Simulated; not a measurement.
### Question
C (graphite, P6_3/mmc) is relaxed with PBEsol (plane waves, PAW). What lattice parameters of the conventional cell result?

### Answer
a = 2.459 Å, c = 7.316 Å.

### Question
Is it a metal or does it have a gap at this level?

### Answer
No gap at this level.

Measured, for comparison: c (Å) 6.670 [0 K or low temperature; as given in Kristian Berland, Øyvind Borck, Per Hyldgaard, Computer Physics Communications (2010), arXiv:1007.3305] against 7.316. The calculation is for a static lattice.

The cell was relaxed with PBEsol under the symmetry of its start. A crystal of weakly bound layers computed without a dispersion correction: the cell and the soft elastic constants depend strongly on that.

Potentials: the later of the program's two PAW sets.
